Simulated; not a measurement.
# AlH+ (doublet): PBE, BLYP, r2SCAN, B97M-V, PBE0, B3LYP, wB97M-V, B2PLYP over vertical gaps between states, def2-QZVPP

Aim: run AlH+ (doublet) with these functionals over vertical gaps between states, and hold them against the top wave-function level at the same points.

Computed with an electronic-structure code, Gaussian basis. Level: def2-QZVPP, all electrons in the functionals, frozen cores in the correlation of double hybrids and RPA.

To be run: PBE, BLYP, r2SCAN, B97M-V, PBE0, B3LYP, wB97M-V, B2PLYP, at charge 1, doublet; charge 1, quartet.

### Step 1. What is computed

The geometry is a PBE0/def2-TZVP stationary point (not a proven minimum).

2 atoms, charge 1, spin multiplicity 2.

Atoms are counted from 1 here; the program's logs count them from 0.

Bond lengths: Al1–H2 1.619 Å.

No dispersion term is added; B97M-V, wB97M-V hold VV10 nonlocal correlation. B3LYP takes the VWN-RPA correlation.

The geometry shown and the zero of energy belong to the point charge 1, doublet. The yardstick, UCCSD(T), and other wave-function levels (R restricted, U unrestricted, valence and pair active spaces) come from earlier runs.

### Step 2. PBE, charge 1, doublet

File in.yaml:

```yaml
crystal:
  periodic: [false, false, false]
  atoms:
    - {symbol: Al, position_ang: [0.000000, 0.000000, 0.000000]}
    - {symbol: H, position_ang: [0.000000, 0.000000, 1.619000]}
basis:
  gaussian: {orbitals: "def2-QZVPP.json"}
total_charge: 1
magnetization: {spin_polarized: true, initial_magnetization: 1}
hamiltonian: {xc: {name: PBE}}
output: {orbitals: {seedname: orbitals}}
```

On the command line:

```
> dft run in.yaml --threads 1 --pin off --events-out ev --progress --plain --max-ram 2393MiB
```

The log of the run:

```text
Functional definition: PBE
  name "PBE"
  cite "Perdew, Burke & Ernzerhof, Phys. Rev. Lett. 77, 3865 (1996) doi:10.1103/PhysRevLett.77.3865"
  parent pbe
  parameter kappa = 0.804
  parameter beta = 0.06672455060314922
  exchange = pbe_x(kappa = kappa, mu = beta*pi^2/3)
  correlation = pbe_c(beta = beta)
412 factors; their error is unknown
mean field evaluation 1: about -6598.2927 eV, gradient 1.3e1 eV
mean field evaluation 2: about -6597.3154 eV, gradient 1.6e1 eV
mean field evaluation 4: about -6600.0379 eV, gradient 5.4e-1 eV
mean field evaluation 8: about -6600.0354 eV, gradient 4.3e-3 eV
mean field -6600.03543727 eV, -242.5468286548 hartree, gradient 1.8e-6 eV, S^2 0.755495; 0 other end points of the search recorded, 0 dependent functions left out
reference -6600.03547454 eV, -242.5468300247 hartree; 7, 6 occupied and 93, 94 virtual orbitals, 412 factors
Total energy: -6600.03547454 eV, -242.5468300247 hartree
```

Wall time 1.1 s (1 thread of Arm Neoverse V2, shared host).

From the report: ⟨S²⟩ of the determinant 0.755 (pure doublet: 0.75).

### Step 3. PBE, charge 1, quartet

Changes to in.yaml since step 2:

```diff
@@ -8,3 +8,3 @@
 total_charge: 1
-magnetization: {spin_polarized: true, initial_magnetization: 1}
+magnetization: {spin_polarized: true, initial_magnetization: 3}
 hamiltonian: {xc: {name: PBE}}
```

Same command.

The log of the run:

```text
Functional definition: PBE
  name "PBE"
  cite "Perdew, Burke & Ernzerhof, Phys. Rev. Lett. 77, 3865 (1996) doi:10.1103/PhysRevLett.77.3865"
  parent pbe
  parameter kappa = 0.804
  parameter beta = 0.06672455060314922
  exchange = pbe_x(kappa = kappa, mu = beta*pi^2/3)
  correlation = pbe_c(beta = beta)
412 factors; their error is unknown
mean field evaluation 1: about -6593.8352 eV, gradient 3.5e0 eV
mean field evaluation 2: about -6593.9217 eV, gradient 2.1e0 eV
mean field evaluation 4: about -6593.9386 eV, gradient 2.4e-2 eV
mean field evaluation 8: about -6593.9347 eV, gradient 1.7e-4 eV
mean field evaluation 16: about -6593.9347 eV, gradient 1.8e-5 eV
mean field -6593.93471634 eV, -242.3226312962 hartree, gradient 1.6e-5 eV, S^2 3.750019; 2 other end points of the search recorded, 0 dependent functions left out
reference -6593.93476357 eV, -242.3226330317 hartree; 8, 5 occupied and 92, 95 virtual orbitals, 412 factors
Total energy: -6593.93476357 eV, -242.3226330317 hartree
```

It took 1.4 s on 1 thread of Arm Neoverse V2, shared host.

From the report: ⟨S²⟩ of the determinant 3.750 (pure quartet: 3.75).

From charge 1, doublet: +6.101 eV.

### Step 4. BLYP, charge 1, doublet

Changes to in.yaml since step 3:

```diff
@@ -8,4 +8,3 @@
 total_charge: 1
-magnetization: {spin_polarized: true, initial_magnetization: 3}
-hamiltonian: {xc: {name: PBE}}
-output: {orbitals: {seedname: orbitals}}
+magnetization: {spin_polarized: true, initial_magnetization: 1}
+hamiltonian: {xc: {name: BLYP}}
```

Launched as before.

The log of the run:

```text
Functional definition: BLYP
  name "BLYP"
  cite "Becke, Phys. Rev. A 38, 3098 (1988) doi:10.1103/PhysRevA.38.3098"
  cite "Lee, Yang & Parr, Phys. Rev. B 37, 785 (1988) doi:10.1103/PhysRevB.37.785"
  parameter beta = 0.0042
  parameter a = 0.04918
  parameter b = 0.132
  parameter c = 0.2533
  parameter d = 0.349
  exchange = b88_x(beta = beta)
  correlation = lyp_c(a = a, b = b, c = c, d = d)
412 factors; their error is unknown
mean field evaluation 1: about -6602.2899 eV, gradient 1.4e1 eV
mean field evaluation 2: about -6601.1844 eV, gradient 1.6e1 eV
mean field evaluation 4: about -6604.1581 eV, gradient 5.5e-1 eV
mean field evaluation 8: about -6604.1554 eV, gradient 5.6e-2 eV
mean field evaluation 16: about -6604.1554 eV, gradient 3.9e-6 eV
mean field -6604.15541798 eV, -242.6982351535 hartree, gradient 3.9e-6 eV, S^2 0.755578; 0 other end points of the search recorded, 0 dependent functions left out
reference -6604.15566446 eV, -242.6982442116 hartree; 7, 6 occupied and 93, 94 virtual orbitals, 412 factors
Total energy: -6604.15566446 eV, -242.6982442116 hartree
```

Run time: 1.3 s. Hardware: 1 thread of Arm Neoverse V2, shared host.

From the report: ⟨S²⟩ of the determinant 0.756 (pure doublet: 0.75).

### Step 5. BLYP, charge 1, quartet

Changes to in.yaml since step 4:

```diff
@@ -8,3 +8,3 @@
 total_charge: 1
-magnetization: {spin_polarized: true, initial_magnetization: 1}
+magnetization: {spin_polarized: true, initial_magnetization: 3}
 hamiltonian: {xc: {name: BLYP}}
```

Same command.

The log of the run:

```text
Functional definition: BLYP
  name "BLYP"
  cite "Becke, Phys. Rev. A 38, 3098 (1988) doi:10.1103/PhysRevA.38.3098"
  cite "Lee, Yang & Parr, Phys. Rev. B 37, 785 (1988) doi:10.1103/PhysRevB.37.785"
  parameter beta = 0.0042
  parameter a = 0.04918
  parameter b = 0.132
  parameter c = 0.2533
  parameter d = 0.349
  exchange = b88_x(beta = beta)
  correlation = lyp_c(a = a, b = b, c = c, d = d)
412 factors; their error is unknown
mean field evaluation 1: about -6597.5766 eV, gradient 3.8e0 eV
mean field evaluation 2: about -6597.6732 eV, gradient 2.4e0 eV
mean field evaluation 4: about -6597.6918 eV, gradient 3.4e-2 eV
mean field evaluation 8: about -6597.6879 eV, gradient 1.6e-4 eV
mean field evaluation 16: about -6597.6879 eV, gradient 1.8e-5 eV
mean field -6597.68789052 eV, -242.4605579032 hartree, gradient 2.3e-5 eV, S^2 3.750012; 3 other end points of the search recorded, 0 dependent functions left out
reference -6597.68819899 eV, -242.4605692393 hartree; 8, 5 occupied and 92, 95 virtual orbitals, 412 factors
Total energy: -6597.68819899 eV, -242.4605692393 hartree
```

Wall time 1.6 s (1 thread of Arm Neoverse V2, shared host).

From the report: ⟨S²⟩ of the determinant 3.750 (pure quartet: 3.75).

From charge 1, doublet: +6.467 eV.

### Step 6. r2SCAN, charge 1, doublet

Changes to in.yaml since step 5:

```diff
@@ -8,3 +8,3 @@
 total_charge: 1
-magnetization: {spin_polarized: true, initial_magnetization: 3}
-hamiltonian: {xc: {name: BLYP}}
+magnetization: {spin_polarized: true, initial_magnetization: 1}
+hamiltonian: {xc: {name: r2SCAN}}
```

Same command.

The log of the run:

```text
Functional definition: r2SCAN
  name "r2SCAN"
  cite "Furness, Kaplan, Ning, Perdew & Sun, J. Phys. Chem. Lett. 11, 8208 (2020) doi:10.1021/acs.jpclett.0c02405"
  cite "Furness, Kaplan, Ning, Perdew & Sun, J. Phys. Chem. Lett. 11, 9248 (2020) doi:10.1021/acs.jpclett.0c03077"
  parent r2scan
  parameter k0 = 0.174
  parameter k1 = 0.065
  parameter a1 = 4.9479
  exchange = r2scan_x(k0 = k0, k1 = k1, a1 = a1)
  correlation = r2scan_c
412 factors; their error is unknown
mean field evaluation 1: about -6601.6079 eV, gradient 1.2e1 eV
mean field evaluation 2: about -6601.7510 eV, gradient 1.1e1 eV
mean field evaluation 4: about -6602.9782 eV, gradient 4.6e-1 eV
mean field evaluation 8: about -6602.9753 eV, gradient 6.4e-2 eV
mean field evaluation 16: about -6602.9754 eV, gradient 5.7e-5 eV
mean field -6602.97536077 eV, -242.6548688508 hartree, gradient 5.7e-5 eV, S^2 0.762957; 0 other end points of the search recorded, 0 dependent functions left out
reference -6602.97537455 eV, -242.6548693572 hartree; 7, 6 occupied and 93, 94 virtual orbitals, 412 factors
Total energy: -6602.97537455 eV, -242.6548693572 hartree
```

Run time: 2.5 s. Hardware: 1 thread of Arm Neoverse V2, shared host.

From the report: ⟨S²⟩ of the determinant 0.763 (pure doublet: 0.75).

### Step 7. r2SCAN, charge 1, quartet

Changes to in.yaml since step 6:

```diff
@@ -8,3 +8,3 @@
 total_charge: 1
-magnetization: {spin_polarized: true, initial_magnetization: 1}
+magnetization: {spin_polarized: true, initial_magnetization: 3}
 hamiltonian: {xc: {name: r2SCAN}}
```

The command is unchanged.

The log of the run:

```text
Functional definition: r2SCAN
  name "r2SCAN"
  cite "Furness, Kaplan, Ning, Perdew & Sun, J. Phys. Chem. Lett. 11, 8208 (2020) doi:10.1021/acs.jpclett.0c02405"
  cite "Furness, Kaplan, Ning, Perdew & Sun, J. Phys. Chem. Lett. 11, 9248 (2020) doi:10.1021/acs.jpclett.0c03077"
  parent r2scan
  parameter k0 = 0.174
  parameter k1 = 0.065
  parameter a1 = 4.9479
  exchange = r2scan_x(k0 = k0, k1 = k1, a1 = a1)
  correlation = r2scan_c
412 factors; their error is unknown
mean field evaluation 1: about -6597.0750 eV, gradient 3.7e0 eV
mean field evaluation 2: about -6597.1501 eV, gradient 2.0e0 eV
mean field evaluation 4: about -6597.1590 eV, gradient 3.5e-2 eV
mean field evaluation 8: about -6597.1551 eV, gradient 1.5e-4 eV
mean field evaluation 16: about -6597.1551 eV, gradient 5.5e-5 eV
mean field -6597.15514068 eV, -242.4409797075 hartree, gradient 4.7e-5 eV, S^2 3.750082; 2 other end points of the search recorded, 0 dependent functions left out
reference -6597.15515614 eV, -242.4409802758 hartree; 8, 5 occupied and 92, 95 virtual orbitals, 412 factors
Total energy: -6597.15515614 eV, -242.4409802758 hartree
```

Run time: 2.9 s. Hardware: 1 thread of Arm Neoverse V2, shared host.

From the report: ⟨S²⟩ of the determinant 3.750 (pure quartet: 3.75).

From charge 1, doublet: +5.820 eV.

### Step 8. B97M-V, charge 1, doublet

Changes to in.yaml since step 7:

```diff
@@ -8,3 +8,3 @@
 total_charge: 1
-magnetization: {spin_polarized: true, initial_magnetization: 3}
-hamiltonian: {xc: {name: r2SCAN}}
+magnetization: {spin_polarized: true, initial_magnetization: 1}
+hamiltonian: {xc: {name: B97M-V}}
```

Same command.

The log of the run, cut to the lines that bear on the results:

```text
Functional definition: B97M-V
  name "B97M-V"
  cite "Mardirossian & Head-Gordon, J. Chem. Phys. 142, 074111 (2015) doi:10.1063/1.4907719"
  cite "Becke, J. Chem. Phys. 107, 8554 (1997) doi:10.1063/1.475007"
  cite "Vydrov & Van Voorhis, J. Chem. Phys. 133, 244103 (2010) doi:10.1063/1.3521275"
  # Of w^i u^j: cxij and so on, Table III.
[...]
  gx(w, u) = cx00 + cx01*u + cx02*u^2 + (cx10 + cx11*u)*w
  gss(w, u) = css00 + css02*u^2 + css10*w + (css32*w^3 + css42*w^4)*u^2
  gos(w, u) = cos00 + cos01*u + cos03*u^3 + cos10*w + cos32*w^3*u^2
[...]
      + integral(e_c_pw_mod_opposite_spin*gos(b97_w_opposite, b97_u_opposite)) + vv10(b, c)
412 factors; their error is unknown
[...]
mean field -6602.21347508 eV, -242.6268700682 hartree, gradient 6.0e-5 eV, S^2 0.754494; 0 other end points of the search recorded, 0 dependent functions left out
reference -6602.21352837 eV, -242.6268720266 hartree; 7, 6 occupied and 93, 94 virtual orbitals, 412 factors
Total energy: -6602.21352837 eV, -242.6268720266 hartree
```

Wall time 3.6 s (1 thread of Arm Neoverse V2, shared host).

From the report: ⟨S²⟩ of the determinant 0.754 (pure doublet: 0.75).

### Step 9. B97M-V, charge 1, quartet

Changes to in.yaml since step 8:

```diff
@@ -8,3 +8,3 @@
 total_charge: 1
-magnetization: {spin_polarized: true, initial_magnetization: 1}
+magnetization: {spin_polarized: true, initial_magnetization: 3}
 hamiltonian: {xc: {name: B97M-V}}
```

The command is unchanged.

The log of the run, cut to the lines that bear on the results:

```text
Functional definition: B97M-V
  name "B97M-V"
  cite "Mardirossian & Head-Gordon, J. Chem. Phys. 142, 074111 (2015) doi:10.1063/1.4907719"
  cite "Becke, J. Chem. Phys. 107, 8554 (1997) doi:10.1063/1.475007"
  cite "Vydrov & Van Voorhis, J. Chem. Phys. 133, 244103 (2010) doi:10.1063/1.3521275"
  # Of w^i u^j: cxij and so on, Table III.
[...]
  gx(w, u) = cx00 + cx01*u + cx02*u^2 + (cx10 + cx11*u)*w
  gss(w, u) = css00 + css02*u^2 + css10*w + (css32*w^3 + css42*w^4)*u^2
  gos(w, u) = cos00 + cos01*u + cos03*u^3 + cos10*w + cos32*w^3*u^2
[...]
      + integral(e_c_pw_mod_opposite_spin*gos(b97_w_opposite, b97_u_opposite)) + vv10(b, c)
412 factors; their error is unknown
[...]
mean field -6595.77924881 eV, -242.3904166139 hartree, gradient 3.1e-5 eV, S^2 3.750147; 2 other end points of the search recorded, 0 dependent functions left out
reference -6595.77931868 eV, -242.3904191818 hartree; 8, 5 occupied and 92, 95 virtual orbitals, 412 factors
Total energy: -6595.77931868 eV, -242.3904191818 hartree
```

Run time: 4.5 s. Hardware: 1 thread of Arm Neoverse V2, shared host.

From the report: ⟨S²⟩ of the determinant 3.750 (pure quartet: 3.75).

From charge 1, doublet: +6.434 eV.

[end of part 1 of 2]
